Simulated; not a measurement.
# PHS2 (singlet): correlated methods under varied settings

Aim: run PHS2 (singlet) at one geometry under a spread of methods and options, and see what each costs and gives.

The runs use an electronic-structure code, Gaussian basis; the settings change from run to run.

8 further runs of the same task are left out: 3 that didn't finish, 5 set aside as unsound or not needed.

### 1 The system

The geometry is a PBE0/def2-TZVP stationary point (not a proven minimum).

4 atoms, charge 0, spin multiplicity 1.

Atoms are counted from 1 here; the program's logs count them from 0.

Bond lengths: S1–P2 2.094 Å, S1–H4 1.346 Å, P2–S3 1.912 Å. Angles: P2–S1–H4 93.8°, S1–P2–S3 107.1°.

### 2 CCSD on RHF/cc-pVDZ

Contents of in.yaml:

```yaml
crystal:
  periodic: [false, false, false]
  atoms:
    - {symbol: S, position_ang: [0.000000, -0.399526, 1.621692]}
    - {symbol: P, position_ang: [0.000000, 0.793617, -0.099452]}
    - {symbol: S, position_ang: [0.000000, -0.387621, -1.602981]}
    - {symbol: H, position_ang: [0.000000, 0.653370, 2.460901]}
basis:
  gaussian: {orbitals: cc-pVDZ}
magnetization: {spin_polarized: false}
correlation: {method: ccsd, electrons: outside_noble_gas, diis_vectors: 2}
scf: {lower_state_search: light}
```

Launch:

```bash
$ dft run in.yaml --threads 1 --pin off --events-out ev --progress --plain --max-ram 2393MiB
```

The program printed:

```text
Functional definition: HF
  name "HF"
  cite "Fock, Z. Phys. 61, 126 (1930) doi:10.1007/BF01340294"
  parent pbe
  exchange = exact_x
  correlation = 0
626 factors; integrals over basis functions are off by at most 9.7e-4 eV
mean field evaluation 1: about -30921.4218 eV, gradient 2.0e1 eV
mean field evaluation 2: about -30921.4600 eV, gradient 2.0e1 eV
mean field evaluation 4: about -30922.9543 eV, gradient 2.3e0 eV
mean field evaluation 8: about -30922.9993 eV, gradient 2.3e-3 eV
mean field evaluation 16: about -30922.9070 eV, gradient 2.2e0 eV
mean field -30922.99933258 eV, -1136.3992651105 hartree, gradient 5.2e-6 eV, S^2 0.000000; 0 other end points of the search recorded, 0 dependent functions left out; unrestricted orbitals would lower it
15 core orbitals not correlated: weight in the atoms' cores, before any rotation towards them, 1.000 or more for the frozen orbitals, at most 0.000 for the correlated occupied ones
reference -30922.99933258 eV, -1136.3992651105 hartree; 9, 9 occupied and 35, 35 virtual orbitals, 626 factors
second order -10.20053502 eV of doubles, -0.00000000 eV of singles
cycle   1  -10.70878837 eV  change   -5.1e-1 eV  update   1.0e-1
cycle   2  -11.04249873 eV  change   -3.3e-1 eV  update   3.3e-2
cycle   3  -11.13513438 eV  change   -9.3e-2 eV  update   1.9e-2
cycle   4  -11.13367884 eV  change    1.5e-3 eV  update   5.6e-3
cycle   5  -11.13275959 eV  change    9.2e-4 eV  update   2.7e-3
cycle   6  -11.13001914 eV  change    2.7e-3 eV  update   8.3e-4
cycle   7  -11.12875989 eV  change    1.3e-3 eV  update   4.1e-4
cycle   8  -11.12837595 eV  change    3.8e-4 eV  update   1.8e-4
cycle   9  -11.12824950 eV  change    1.3e-4 eV  update   8.4e-5
cycle  10  -11.12821181 eV  change    3.8e-5 eV  update   4.6e-5
cycle  11  -11.12821584 eV  change   -4.0e-6 eV  update   1.8e-5
Total energy: -30934.12754842 eV, -1136.8082194997 hartree
```

Run time: 1.1 s. Hardware: 1 thread of Arm Neoverse V2, shared host.

From the report: correlation -11.1282 eV; T1 0.019; largest double amplitude 0.09.

### 3 MP2 on RHF/def2-mTZVP

in.yaml, as its differences from that of step 2:

```diff
@@ -8,5 +8,4 @@
 basis:
-  gaussian: {orbitals: cc-pVDZ}
+  gaussian: {orbitals: def2-mTZVP}
 magnetization: {spin_polarized: false}
-correlation: {method: ccsd, electrons: outside_noble_gas, diis_vectors: 2}
-scf: {lower_state_search: light}
+correlation: {method: mp2, electrons: all}
```

The command is unchanged.

The program printed:

```text
Functional definition: HF
  name "HF"
  cite "Fock, Z. Phys. 61, 126 (1930) doi:10.1007/BF01340294"
  parent pbe
  exchange = exact_x
  correlation = 0
596 factors; integrals over basis functions are off by at most 1.0e-3 eV
mean field evaluation 1: about -30921.0180 eV, gradient 2.0e1 eV
mean field evaluation 2: about -30921.3083 eV, gradient 2.0e1 eV
mean field evaluation 4: about -30922.9058 eV, gradient 2.5e0 eV
mean field evaluation 8: about -30922.9597 eV, gradient 3.0e-1 eV
mean field evaluation 16: about -30922.9614 eV, gradient 1.5e-6 eV
mean field -30922.96143108 eV, -1136.3978722561 hartree, gradient 1.5e-6 eV, S^2 0.000000; 0 other end points of the search recorded, 0 dependent functions left out; unrestricted orbitals would lower it
reference -30922.96143108 eV, -1136.3978722561 hartree; 24, 24 occupied and 45, 45 virtual orbitals, 596 factors
second order -12.45521551 eV of doubles, -0.00000000 eV of singles
Total energy: -30935.41664659 eV, -1136.8555929835 hartree
```

It took 0.72 s on 1 thread of Arm Neoverse V2, shared host.

### 4 MP2 on UHF/cc-pVDZ

in.yaml, as its differences from that of step 3:

```diff
@@ -8,4 +8,6 @@
 basis:
-  gaussian: {orbitals: def2-mTZVP}
-magnetization: {spin_polarized: false}
-correlation: {method: mp2, electrons: all}
+  gaussian: {orbitals: cc-pVDZ}
+magnetization: {spin_polarized: true, initial_magnetization: 0}
+correlation: {method: mp2, electrons: outside_noble_gas}
+scf: {lower_state_search: full}
+output: {forces: true}
```

Launched as before.

The program printed:

```text
Functional definition: HF
  name "HF"
  cite "Fock, Z. Phys. 61, 126 (1930) doi:10.1007/BF01340294"
  parent pbe
  exchange = exact_x
  correlation = 0
626 factors; integrals over basis functions are off by at most 9.7e-4 eV
mean field evaluation 1: about -30921.4218 eV, gradient 1.4e1 eV
mean field evaluation 2: about -30921.4600 eV, gradient 1.4e1 eV
mean field evaluation 4: about -30922.9543 eV, gradient 1.6e0 eV
mean field evaluation 8: about -30922.9980 eV, gradient 1.9e-1 eV
mean field evaluation 16: about -30922.9966 eV, gradient 6.7e-1 eV
mean field evaluation 32: about -30922.9664 eV, gradient 6.1e-1 eV
mean field -30923.00672156 eV, -1136.3995366507 hartree, gradient 8.8e-6 eV, S^2 0.127775; 5 other end points of the search recorded, 0 dependent functions left out
15 core orbitals not correlated: weight in the atoms' cores, before any rotation towards them, 1.000 or more for the frozen orbitals, at most 0.000 for the correlated occupied ones
reference -30923.00672156 eV, -1136.3995366507 hartree; 9, 9 occupied and 35, 35 virtual orbitals, 626 factors
second order -10.03018290 eV of doubles, -0.00000000 eV of singles
the calculation of the forces begins
Total energy: -30933.03690447 eV, -1136.7681390738 hartree
Atom 0 at     0.000000    -0.399526     1.621692 Å, force     0.000000     0.296236    -0.156523 eV/Å
Atom 1 at     0.000000     0.793617    -0.099452 Å, force    -0.000000    -2.840959    -2.653602 eV/Å
Atom 2 at     0.000000    -0.387621    -1.602981 Å, force     0.000000     2.439391     2.575225 eV/Å
Atom 3 at     0.000000     0.653370     2.460901 Å, force    -0.000000     0.105332     0.234900 eV/Å
Dipole moment:    -0.000000     0.510836     0.878280 e Å
```

Wall time 3.7 s (1 thread of Arm Neoverse V2, shared host).

From the report: ⟨S²⟩ of the determinant 0.128 (pure singlet: 0.00).

### 5 CCSDT on UHF/STO-3G

in.yaml, as its differences from that of step 4:

```diff
@@ -8,6 +8,6 @@
 basis:
-  gaussian: {orbitals: cc-pVDZ}
+  gaussian: {orbitals: STO-3G}
 magnetization: {spin_polarized: true, initial_magnetization: 0}
-correlation: {method: mp2, electrons: outside_noble_gas}
-scf: {lower_state_search: full}
-output: {forces: true}
+correlation: {method: ccsdt, electrons: outside_noble_gas}
+accuracy: high
+scf: {omitted_lower_state_checks: [cluster_reference]}
```

Launched as before.

The program printed:

```text
Functional definition: HF
  name "HF"
  cite "Fock, Z. Phys. 61, 126 (1930) doi:10.1007/BF01340294"
  parent pbe
  exchange = exact_x
  correlation = 0
these checks for a lower state are left out or cut short: cluster_reference
511 factors; integrals over basis functions are off by at most 1.4e-8 eV
mean field evaluation 1: about -30577.2362 eV, gradient 1.8e1 eV
mean field evaluation 2: about -30577.2842 eV, gradient 1.8e1 eV
mean field evaluation 4: about -30580.4279 eV, gradient 1.0e0 eV
mean field evaluation 8: about -30580.4588 eV, gradient 1.4e-2 eV
mean field evaluation 16: about -30580.9446 eV, gradient 2.9e-1 eV
mean field evaluation 32: about -30580.9465 eV, gradient 9.4e-2 eV
mean field evaluation 64: about -30580.9466 eV, gradient 3.9e-5 eV
mean field evaluation 96: about -30580.1461 eV, gradient 2.2e0 eV
mean field -30580.94656812 eV, -1123.8290578682 hartree, gradient 2.4e-8 eV, S^2 0.610598; 10 other end points of the search recorded, 0 dependent functions left out
15 core orbitals not correlated: weight in the atoms' cores, before any rotation towards them, 1.000 or more for the frozen orbitals, at most 0.000 for the correlated occupied ones
reference -30580.94656812 eV, -1123.8290578682 hartree; 9, 9 occupied and 4, 4 virtual orbitals, 511 factors
second order -1.81687656 eV of doubles, -0.00000000 eV of singles
cycle   1  -2.20423639 eV  change   -3.9e-1 eV  update   9.9e-2
cycle   2  -2.58913476 eV  change   -3.8e-1 eV  update   6.8e-2
cycle   3  -2.84216491 eV  change   -2.5e-1 eV  update   5.5e-2
cycle   4  -3.08285400 eV  change   -2.4e-1 eV  update   3.9e-2
cycle   5  -3.15719256 eV  change   -7.4e-2 eV  update   2.1e-2
cycle   6  -3.19669307 eV  change   -4.0e-2 eV  update   1.2e-2
cycle   7  -3.23008146 eV  change   -3.3e-2 eV  update   5.7e-3
cycle   8  -3.22833723 eV  change    1.7e-3 eV  update   2.8e-3
cycle   9  -3.22686419 eV  change    1.5e-3 eV  update   1.2e-3
cycle  10  -3.22846601 eV  change   -1.6e-3 eV  update   5.6e-4
cycle  11  -3.22784232 eV  change    6.2e-4 eV  update   2.8e-4
cycle  12  -3.22784996 eV  change   -7.6e-6 eV  update   1.2e-4
cycle  13  -3.22797127 eV  change   -1.2e-4 eV  update   6.1e-5
cycle  14  -3.22806314 eV  change   -9.2e-5 eV  update   3.2e-5
cycle  15  -3.22808882 eV  change   -2.6e-5 eV  update   1.7e-5
cycle  16  -3.22810072 eV  change   -1.2e-5 eV  update   7.3e-6
cycle  17  -3.22809129 eV  change    9.4e-6 eV  update   3.8e-6
cycle  18  -3.22809200 eV  change   -7.1e-7 eV  update   1.9e-6
cycle  19  -3.22809250 eV  change   -4.9e-7 eV  update   8.4e-7
cycle  20  -3.22809292 eV  change   -4.2e-7 eV  update   4.0e-7
cycle  21  -3.22809339 eV  change   -4.7e-7 eV  update   2.3e-7
cycle  22  -3.22809391 eV  change   -5.3e-7 eV  update   1.6e-7
cycle  23  -3.22809403 eV  change   -1.2e-7 eV  update   8.3e-8
cycle  24  -3.22809404 eV  change   -7.6e-9 eV  update   5.8e-8
cycle  25  -3.22809337 eV  change    6.7e-7 eV  update   2.2e-7
cycle  26  -3.22809289 eV  change    4.8e-7 eV  update   1.3e-7
cycle  27  -3.22809254 eV  change    3.5e-7 eV  update   8.3e-8
cycle  28  -3.22809230 eV  change    2.4e-7 eV  update   5.4e-8
cycle  29  -3.22809219 eV  change    1.1e-7 eV  update   3.0e-8
cycle  30  -3.22809217 eV  change    2.4e-8 eV  update   1.6e-8
cycle  31  -3.22809215 eV  change    1.7e-8 eV  update   9.1e-9
cycle  32  -3.22809214 eV  change    1.1e-8 eV  update   3.8e-9
cycle  33  -3.22809214 eV  change    1.7e-9 eV  update   1.6e-9
cycle  34  -3.22809214 eV  change   7.5e-10 eV  update  8.6e-10
Total energy: -30584.17466025 eV, -1123.9476880662 hartree
Checks for a lower state left out: cluster_reference
```

Run time: 2.3 s. Hardware: 1 thread of Arm Neoverse V2, shared host.

From the report: ⟨S²⟩ of the determinant 0.611 (pure singlet: 0.00); correlation -3.2281 eV; T1 0.082; largest double amplitude 0.25. The determinant is far from a pure spin state, so its energy mixes those of several spin states (harmless only where they are near-degenerate, as at dissociation).

### 6 NEVPT4(SD)(8,7)/STO-3G

in.yaml, as its differences from that of step 5:

```diff
@@ -9,5 +9,2 @@
   gaussian: {orbitals: STO-3G}
-magnetization: {spin_polarized: true, initial_magnetization: 0}
-correlation: {method: ccsdt, electrons: outside_noble_gas}
-accuracy: high
-scf: {omitted_lower_state_checks: [cluster_reference]}
+correlation: {method: fic_nevpt4_sd, electrons: all, active_space: {window: {electrons: 8, orbitals: 7}}}
```

Same command.

The program printed:

```text
Functional definition: HF
  name "HF"
  cite "Fock, Z. Phys. 61, 126 (1930) doi:10.1007/BF01340294"
  parent pbe
  exchange = exact_x
  correlation = 0
300 factors; integrals over basis functions are off by at most 1.5e-5 eV
mean field evaluation 1: about -30577.2509 eV, gradient 2.5e1 eV
mean field evaluation 2: about -30577.2874 eV, gradient 2.5e1 eV
mean field evaluation 4: about -30580.4270 eV, gradient 1.4e0 eV
mean field evaluation 8: about -30580.4597 eV, gradient 1.5e-4 eV
mean field -30580.45870479 eV, -1123.8111292215 hartree, gradient 6.0e-6 eV, S^2 0.000000; 1 other end points of the search recorded, 0 dependent functions left out; unrestricted orbitals would lower it
reference -30580.45870479 eV, -1123.8111292215 hartree; 24, 24 occupied and 4, 4 virtual orbitals, 300 factors
state -30583.12113235 eV, -1123.9089716300 hartree
state -30583.12113235 eV, -1123.9089716300 hartree; corrected -30584.16117849 eV, -1123.9471926204 hartree
state -30583.06664779 eV, -1123.9069693592 hartree
state -30583.06664779 eV, -1123.9069693592 hartree; corrected -30584.17181894 eV, -1123.9475836499 hartree
state -30583.06664779 eV, -1123.9069693592 hartree; corrected -30584.17181894 eV, -1123.9475836499 hartree
the orbitals are reached from a further start. From the first start the search ends at -30583.12102117 eV, -1123.9089675439 hartree
WARN: the results are in doubt because another end's mean lies 0.054 eV lower, and its corrected mean 0.011 eV higher
Total energy: -30584.17181894 eV, -1123.9475836499 hartree
In doubt: another end's mean lies 0.054 eV lower, and its corrected mean 0.011 eV higher
```

Run time: 3.5 s. Hardware: 1 thread of Arm Neoverse V2, shared host.

From the report: 617 determinants; active occupations 1.99, 1.97, 1.96, 1.85, 0.16, 0.04, 0.03. Mind the lines of doubt at the end of the log.

### 7 CCSD on RHF/6-31G

in.yaml, as its differences from that of step 6:

```diff
@@ -8,3 +8,4 @@
 basis:
-  gaussian: {orbitals: STO-3G}
-correlation: {method: fic_nevpt4_sd, electrons: all, active_space: {window: {electrons: 8, orbitals: 7}}}
+  gaussian: {orbitals: 6-31G}
+magnetization: {spin_polarized: false}
+correlation: {method: ccsd, electrons: outside_noble_gas, diis_vectors: 1}
```

The command is unchanged.

The program printed:

```text
Functional definition: HF
  name "HF"
  cite "Fock, Z. Phys. 61, 126 (1930) doi:10.1007/BF01340294"
  parent pbe
  exchange = exact_x
  correlation = 0
460 factors; integrals over basis functions are off by at most 2.9e-4 eV
mean field evaluation 1: about -30915.6667 eV, gradient 2.0e1 eV
mean field evaluation 2: about -30915.6752 eV, gradient 2.0e1 eV
mean field evaluation 4: about -30917.4282 eV, gradient 1.8e0 eV
mean field evaluation 8: about -30917.4633 eV, gradient 3.8e-2 eV
mean field evaluation 16: about -30917.4178 eV, gradient 1.8e0 eV
mean field -30917.46308543 eV, -1136.1958117804 hartree, gradient 2.7e-6 eV, S^2 0.000000; 0 other end points of the search recorded, 0 dependent functions left out; unrestricted orbitals would lower it
15 core orbitals not correlated: weight in the atoms' cores, before any rotation towards them, 1.000 or more for the frozen orbitals, at most 0.000 for the correlated occupied ones
reference -30917.46308543 eV, -1136.1958117804 hartree; 9, 9 occupied and 17, 17 virtual orbitals, 460 factors
second order -4.69825712 eV of doubles, -0.00000000 eV of singles
cycle   1  -4.92804039 eV  change   -2.3e-1 eV  update   1.0e-1
cycle   2  -5.14140411 eV  change   -2.1e-1 eV  update   3.3e-2
cycle   3  -5.16860966 eV  change   -2.7e-2 eV  update   1.8e-2
cycle   4  -5.20779885 eV  change   -3.9e-2 eV  update   8.5e-3
cycle   5  -5.21024862 eV  change   -2.4e-3 eV  update   4.5e-3
cycle   6  -5.21564941 eV  change   -5.4e-3 eV  update   1.7e-3
cycle   7  -5.21516001 eV  change    4.9e-4 eV  update   1.1e-3
cycle   8  -5.21639554 eV  change   -1.2e-3 eV  update   5.8e-4
cycle   9  -5.21644319 eV  change   -4.8e-5 eV  update   3.3e-4
cycle  10  -5.21675593 eV  change   -3.1e-4 eV  update   1.2e-4
cycle  11  -5.21671076 eV  change    4.5e-5 eV  update   7.4e-5
cycle  12  -5.21676742 eV  change   -5.7e-5 eV  update   4.6e-5
cycle  13  -5.21676814 eV  change   -7.3e-7 eV  update   2.8e-5
cycle  14  -5.21678755 eV  change   -1.9e-5 eV  update   1.1e-5
Total energy: -30922.67987298 eV, -1136.3875251870 hartree
```

It took 0.54 s on 1 thread of Arm Neoverse V2, shared host.

From the report: correlation -5.2168 eV; T1 0.020; largest double amplitude 0.11.

### 8 CASSCF(4,6)/STO-3G

in.yaml, as its differences from that of step 7:

```diff
@@ -8,4 +8,4 @@
 basis:
-  gaussian: {orbitals: 6-31G}
-magnetization: {spin_polarized: false}
-correlation: {method: ccsd, electrons: outside_noble_gas, diis_vectors: 1}
+  gaussian: {orbitals: STO-3G}
+correlation: {active_space: {window: {electrons: 4, orbitals: 6}}}
+accuracy: high
```

The command is unchanged.

The program printed:

```text
Functional definition: HF
  name "HF"
  cite "Fock, Z. Phys. 61, 126 (1930) doi:10.1007/BF01340294"
  parent pbe
  exchange = exact_x
  correlation = 0
511 factors; integrals over basis functions are off by at most 1.4e-8 eV
mean field evaluation 1: about -30577.2362 eV, gradient 2.5e1 eV
mean field evaluation 2: about -30577.2842 eV, gradient 2.5e1 eV
mean field evaluation 4: about -30580.4279 eV, gradient 1.4e0 eV
mean field evaluation 8: about -30580.4605 eV, gradient 1.5e-4 eV
mean field evaluation 16: about -30580.4012 eV, gradient 2.9e0 eV
mean field -30580.45881565 eV, -1123.8111332956 hartree, gradient 4.7e-8 eV, S^2 0.000000; 1 other end points of the search recorded, 0 dependent functions left out
reference -30580.45881565 eV, -1123.8111332956 hartree; 24, 24 occupied and 4, 4 virtual orbitals, 511 factors
state -30582.42519418 eV, -1123.8833963737 hartree
Total energy: -30582.42519418 eV, -1123.8833963737 hartree
```

It took 0.57 s on 1 thread of Arm Neoverse V2, shared host.

From the report: 225 determinants; active occupations 1.97, 1.84, 0.16, 0.03, 0.00, 0.00.

[end of part 1 of 2]
